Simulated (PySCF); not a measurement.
For rock-salt LiH, PBE0 in PySCF (GTH pseudopotentials, Gaussian basis) gives:

- lattice parameter a = 3.999 Å
- bulk modulus = 37.6 GPa
- cohesive energy = 2.37 eV/atom

**Question.** What does CCSD(T) (GTH pseudopotentials with an all-electron correction, Li 1s left out of the correlation, Gaussian basis; PySCF) give for the same quantities?

**Answer.** 
- lattice constant a: 4.024 Å (goes up by 0.6 %)
- bulk modulus: 36.6 GPa (drops by 2.7 %)
- cohesive energy: 2.51 eV/atom (rises by 0.14 eV/atom)

For comparison: lattice constant a 3.979 Å (measured, static lattice: zero-point anharmonic expansion removed; as tabulated in Mejia-Rodriguez and Trickey (2018), arXiv:1807.09216); bulk modulus 40.1 GPa (measured, 0 K value with the zero-point phonon effect removed; as tabulated in Mejia-Rodriguez and Trickey (2018), arXiv:1807.09216); cohesive energy 2.49 eV/atom (measured, static lattice: zero-point vibration energy added; as tabulated in Mejia-Rodriguez and Trickey (2018), arXiv:1807.09216).

Changes are worked out from the printed values. They are about as large as the estimated numerical uncertainties (some 0.02 Å and 3 % at both levels; 0.04 eV/atom for PBE0 and 0.12 eV/atom for CCSD(T)), so even their signs are not firm.

Unless a cell is named, each level is at its own relaxed cell (PBE0 8.00, CCSD(T) 8.15 Å³/atom).
